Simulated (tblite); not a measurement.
# GFN2-xTB run of C4H6 (1-butyne)

Aim: the polarisability of C4H6 (1-butyne). 

The calculation is run with tblite 0.8.0.

8 further runs of the same task are left out: 8 set aside as unsound or not needed.

**Measured values to compare with.**

From NIST CCCBDB, for the gas: dipole moment 0.78 D; mean polarisability 50.01 bohr³.

The results are compared with them further down.

### Step 1. The structure to begin with

C4H6: 10 atoms, total charge 0, spin state singlet. As SMILES, `C#CCC`. The coordinates come from a PBE0-D4/def2-TZVP relaxation.

Bond lengths: C1–C2 1.201 Å, C2–C3 1.453 Å, C3–C4 1.526 Å, C1–H5 1.064 Å, C3–H6 1.095 Å, C3–H7 1.095 Å, C4–H8 1.092 Å, C4–H9 1.091 Å, C4–H10 1.091 Å. Some angles: C1–C2–C3 178.8°, C2–C3–C4 112.8°, C2–C1–H5 179.7°, C2–C3–H6 108.8°, C2–C3–H7 108.8°, C4–C3–H6 110.0°, C4–C3–H7 110.0°, C3–C4–H8 110.4°, C3–C4–H9 110.8°, C3–C4–H10 110.8°.

### Step 2. The response to a field at GFN2-xTB

The input, molecule.xyz:

```xyz
10
start geometry
C     -0.710750     1.680210    -1.381330
C     -0.058400     0.889370    -0.756470
C      0.705410    -0.079680     0.011620
C     -0.176980    -0.989860     0.861700
H     -1.283760     2.383410    -1.937480
H      1.308110    -0.680710    -0.677310
H      1.415170     0.455960     0.650710
H      0.435830    -1.700320     1.420050
H     -0.763300    -0.406590     1.573470
H     -0.871330    -1.551790     0.235040
```

The input, calc.py:

```python
# GFN2-xTB finite-field polarizability
import json
import numpy as np
from tblite.interface import Calculator
from tblite.library import ffi
from tblite.interface import symbols_to_numbers

symbols = list(map(str, np.loadtxt("molecule.xyz", skiprows=2, usecols=0, dtype=str, ndmin=1)))
numbers = np.array(symbols_to_numbers(symbols))
positions = np.loadtxt("molecule.xyz", skiprows=2, usecols=(1, 2, 3), ndmin=2) / 0.5291772

def dipole(field):
    calc = Calculator("GFN2-xTB", numbers, positions, charge=0, uhf=0)
    calc.set("verbosity", 0)
    calc.set("accuracy", 0.01)
    calc.add("electric-field", ffi.new("double[3]", list(field)))
    return calc.singlepoint()

F = 0.001  # field step, atomic units
sp = dipole([0.0, 0.0, 0.0])
alpha = np.array([(dipole(F * v).get('dipole') - dipole(-F * v).get('dipole')) / (2 * F) for v in np.eye(3)])
print(f"E = {sp.get('energy'):.8f} Eh")
print("polarizability tensor (bohr^3)")
for row in alpha:
    print("".join(f"{v:12.4f}" for v in row))
w = np.linalg.eigvalsh((alpha + alpha.T) / 2)
print("principal values", np.round(w, 3), " isotropic %.3f" % w.mean())
out = {k: np.asarray(sp.get(k)).tolist() for k in ("energy", "gradient", "charges", "dipole", "orbital-energies", "orbital-occupations")}
out.update(symbols=symbols, positions=(positions * 0.529177210903).tolist(), alpha=alpha.tolist())
json.dump(out, open("results.json", "w"))
```

Started as:

```bash
python calc.py
```

What it wrote:

```text
E = -11.54583025 Eh
polarizability tensor (bohr^3)
     23.2884     -8.9338      7.0302
     -8.9338     28.2879    -10.1606
      7.0302    -10.1605     23.7177
principal values [15.583 16.731 42.98 ]  isotropic 25.098
```

Wall time 0.1 s (1 thread of Intel Xeon 6975P-C (Granite Rapids), shared host).

### Step 3. Outcome

Level: GFN2-xTB.

| quantity | value |
| --- | --- |
| total energy | -11.54583 Eh |
| dipole moment | 0.70 D |
| HOMO energy | -10.81 eV |
| LUMO energy | -3.98 eV |
| HOMO–LUMO gap | 6.84 eV |
| largest force on an atom | 0.566 eV/Å |
| mean static polarisability | 25.1 bohr³ |

What this shows: Mulliken charges run from -0.11 on C1 to +0.07 on H5. The largest force is 0.57 eV/Å: the shape isn't a stationary point for this species at this level. The measured dipole moment is 0.78 D (NIST CCCBDB); the computed value is 0.08 D (10 %) too low. Experiment gives 50.0 bohr³ for the mean polarisability (NIST CCCBDB), so the computed value is 24.9 bohr³ (50 %) too low.
